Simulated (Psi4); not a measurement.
**C5H6 (cyclopentadiene) at HF/3-21G**

What is the vertical singlet–triplet gap of C5H6 (cyclopentadiene) at HF/3-21G? 

Program for the calculation: Psi4 1.11.

**Measured values to compare with.**

From NIST CCCBDB, for the gas: dipole moment 0.42 D.

The runs below are set against these values where they give the same quantity.

## 1. The molecule

The species is C5H6 (11 atoms), meant as a singlet with charge 0. As SMILES, `C1=CCC=C1`. The shape is that of a PBE0-D4/def2-TZVP optimisation.

Bond lengths: C1–C2 1.342 Å, C2–C3 1.493 Å, C3–C4 1.493 Å, C1–C5 1.460 Å, C4–C5 1.342 Å, C1–H6 1.082 Å, C2–H7 1.081 Å, C3–H8 1.098 Å, C3–H9 1.098 Å, C4–H10 1.081 Å, C5–H11 1.082 Å. Some angles: C1–C2–C3 109.1°, C2–C1–C5 109.2°, C2–C3–C4 103.4°, C3–C4–C5 109.1°, C1–C5–C4 109.2°, C1–C2–H7 126.8°, C3–C2–H7 124.1°, C2–C1–H6 126.1°, C5–C1–H6 124.7°, C2–C3–H8 112.0°.

## 2. Energy and forces at HF/3-21G

File calc.dat:

```
memory 1600 mb

molecule {
  0 1
  C     -1.190900     0.435600    -0.253200
  C     -0.728000     0.015400     0.934400
  C      0.696000    -0.404800     0.781800
  C      0.975900    -0.162000    -0.664000
  C     -0.129400     0.325400    -1.248800
  H     -2.189500     0.800700    -0.455900
  H     -1.275300    -0.023600     1.866100
  H      0.845500    -1.456900     1.058000
  H      1.366100     0.173100     1.432000
  H      1.927600    -0.357200    -1.138600
  H     -0.232600     0.597500    -2.291400
  symmetry c1
  no_reorient
  no_com
}

set basis 3-21G
set puream true
set e_convergence 1e-09
set d_convergence 1e-08
set scf_type pk

e, wfn = gradient('scf', return_wfn=True)
oeprop(wfn, 'WIBERG_LOWDIN_INDICES', 'DIPOLE', 'QUADRUPOLE')
```

The run is started by

```sh
$ psi4 calc.dat calc.out -n 1
```

calc.out (excerpt; [...] marks lines left out):

```text
[...]
  Running in c1 symmetry.
[...]
  Nuclear repulsion =  157.413912324004372
[...]
  Multiplicity = 1
[...]
  Nalpha       = 18
  Nbeta        = 18
[...]
    Number of basis functions: 57
[...]
   @RHF iter   1:  -191.64999856764751   -4.55791e-01   5.28158e-03 ADIIS/DIIS
[...]
   @RHF iter  11:  -191.71505441514424   -9.66338e-13   4.44114e-09 DIIS
[...]
    Orbital Energies [Eh]
    ---------------------
    Doubly Occupied:
       1A    -11.170795     2A    -11.169132     3A    -11.168761
       4A    -11.168663     5A    -11.168411     6A     -1.159770
       7A     -0.965216     8A     -0.956296     9A     -0.751910
      10A     -0.722677    11A     -0.700274    12A     -0.594592
      13A     -0.561782    14A     -0.525672    15A     -0.507555
      16A     -0.501169    17A     -0.411648    18A     -0.306890
[...]
  @RHF Final Energy:  -191.71505441514424
   => Energetics <=
    Nuclear Repulsion Energy =            157.4139123240043716
    One-Electron Energy =                -569.2355064334676626
    Two-Electron Energy =                 220.1065396943190251
    Total Energy =                       -191.7150544151442375
[...]
  -Total Gradient:
     Atom            X                  Y                   Z
    ------   -----------------  -----------------  -----------------
       1        0.015639047935    -0.000984475926    -0.017641900373
       2        0.020882011326    -0.007127555021     0.002397110169
       3       -0.018942037254     0.010792687829    -0.021395923600
       4        0.000391570310    -0.005036957918     0.021602136137
       5       -0.018484628543     0.002652450259     0.014465038024
       6       -0.009268252245     0.003290191596    -0.001559564442
       7       -0.005004700215    -0.000275080232     0.008193600706
       8        0.002460091457    -0.005393230883     0.003222244504
       9        0.004606293681     0.001357993515     0.004765884108
      10        0.008371568530    -0.001682048577    -0.004369530152
      11       -0.000650964982     0.002406025359    -0.009679095081
[...]
 Multipole Moments:
 ------------------------------------------------------------------------------------
     Multipole            Electronic (a.u.)      Nuclear  (a.u.)        Total (a.u.)
 ------------------------------------------------------------------------------------
 L = 1.  Multiply by 2.5417464519 to convert [e a0] to [Debye]
 Dipole X            :          3.5426213           -3.4328765            0.1097448
 Dipole Y            :         -1.9370050            1.8730965           -0.0639084
 Dipole Z            :          4.3355552           -4.2114436            0.1241115
 Magnitude           :                                                    0.1775722
 L = 2.  Multiply by 1.3450342976 to convert [e a0^2] to [Debye ang]
 Quadrupole XX       :       -139.6344873          118.4941883          -21.1402990
 Quadrupole XY       :         33.0046138          -34.3441926           -1.3395787
[...]
```

It took 1.6 s on 1 thread of Intel Xeon 6975P-C (Granite Rapids), shared host; peak memory 0.2 GiB.

## 3. The triplet at the same level

File job.json:

```json
{
  "schema_name": "qcschema_input",
  "schema_version": 1,
  "molecule": {
    "schema_name": "qcschema_molecule",
    "schema_version": 2,
    "symbols": ["C", "C", "C", "C", "C", "H", "H", "H", "H", "H", "H"],
    "geometry": [-2.25047484, 0.8231647, -0.47847865, -1.37572062, 0.02910178, 1.76576009, 1.31524938, -0.76496114, 1.47738788, 1.84418373, -0.30613563, -1.25477815, -0.24453056, 0.61491688, -2.35988998, -4.13755535, 1.51310371, -0.86152614, -2.40996773, -0.04459754, 3.52641792, 1.59776344, -2.75314199, 1.99933024, 2.58155486, 0.32711159, 2.70608781, 3.64263608, -0.67501017, -2.15164217, -0.4395503, 1.12911136, -4.33011844],
    "molecular_charge": 0,
    "molecular_multiplicity": 3,
    "fix_symmetry": "c1",
    "fix_com": true,
    "fix_orientation": true
  },
  "driver": "gradient",
  "model": {
    "method": "hf",
    "basis": "3-21G"
  },
  "keywords": {
    "reference": "uhf",
    "puream": true,
    "e_convergence": 1e-09,
    "d_convergence": 1e-08,
    "scf_type": "pk",
    "maxiter": 200,
    "scf_properties": ["QUADRUPOLE", "DIPOLE", "MAYER_INDICES"]
  }
}
```

The run is started by

```sh
$ psi4 --qcschema job.json -n 1 --memory 1600MB
```

stdout (excerpt; [...] marks lines left out):

```text
[...]
  Running in c1 symmetry.
[...]
  Nuclear repulsion =  157.413912428187160
[...]
  Multiplicity = 3
[...]
  Nalpha       = 19
  Nbeta        = 17
[...]
    Number of basis functions: 57
[...]
   @UHF iter   1:  -191.54231121902063   -3.48104e-01   5.01235e-03 ADIIS/DIIS
[...]
   @UHF iter  15:  -191.61171911901795   -8.24230e-13   4.81536e-09 DIIS
[...]
   @S^2 Observed:                2.023016499E+00
[...]
    Orbital Energies [Eh]
    ---------------------
    Alpha Occupied:
       1A    -11.178485     2A    -11.178160     3A    -11.170528
       4A    -11.170404     5A    -11.162736     6A     -1.187010
       7A     -1.007604     8A     -0.960898     9A     -0.773918
      10A     -0.739177    11A     -0.709827    12A     -0.622972
      13A     -0.573448    14A     -0.535952    15A     -0.511295
      16A     -0.506586    17A     -0.464832    18A     -0.414798
      19A     -0.191938
    Alpha Virtual:
      20A      0.202218    21A      0.278830    22A      0.327817
      23A      0.341091    24A      0.348223    25A      0.350533
[...]
  @UHF Final Energy:  -191.61171911901795
   => Energetics <=
    Nuclear Repulsion Energy =            157.4139124281871602
    One-Electron Energy =                -569.0094596170774821
    Two-Electron Energy =                 219.9838280698724020
    Total Energy =                       -191.6117191190179483
  UHF NO Occupations:
  HONO-2 :   17  A 1.9971341
  HONO-1 :   18  A 1.0000000
[...]
  -Total Gradient:
     Atom            X                  Y                   Z
    ------   -----------------  -----------------  -----------------
       1       -0.011546231869    -0.035622856418     0.171195063269
       2       -0.022469054953     0.030078156462    -0.099631196029
       3       -0.032255146959     0.018535357664    -0.036448723756
       4       -0.094234239515     0.037543260317    -0.032306166190
       5        0.166634839111    -0.054118697915     0.004129220920
       6       -0.010248414759     0.003216445240     0.000178034918
       7       -0.005245128869    -0.000114404373     0.007784644765
       8       -0.000760990416    -0.002800767644    -0.000491558364
       9        0.001000913804     0.002730525044     0.000764085144
      10        0.008002206388    -0.001492344198    -0.004649481058
      11        0.001121248038     0.002045325820    -0.010523923620
[...]
```

Run time: 1.8 s. Hardware: 1 thread of Intel Xeon 6975P-C (Granite Rapids), shared host; peak memory 0.2 GiB.

## 4. Outcome

Level: HF/3-21G.

```
                                        quantity          value
                           singlet: total energy  -191.71505 Eh
                          singlet: dipole moment         0.45 D
                            singlet: HOMO energy       -8.35 eV
                            singlet: LUMO energy        3.74 eV
                          singlet: HOMO–LUMO gap       12.09 eV
               singlet: largest force on an atom     1.571 eV/Å
                           triplet: total energy  -191.61172 Eh
                          triplet: dipole moment         0.00 D
     triplet: HOMO energy (highest over α and β)       -5.22 eV
      triplet: LUMO energy (lowest over α and β)        1.02 eV
                                   triplet: ⟨S²⟩          2.023
               triplet: largest force on an atom     9.012 eV/Å
vertical energy of the triplet above the singlet       2.812 eV
```

At this shape the triplet lies 2.81 eV (271 kJ/mol) above the singlet. The largest force (singlet) is 1.57 eV/Å: the shape isn't a stationary point for this species at this level. At HF/3-21G: Experiment gives 0.42 D for the dipole moment (NIST CCCBDB), so the computed value is 0.03 D (7 %) too high.
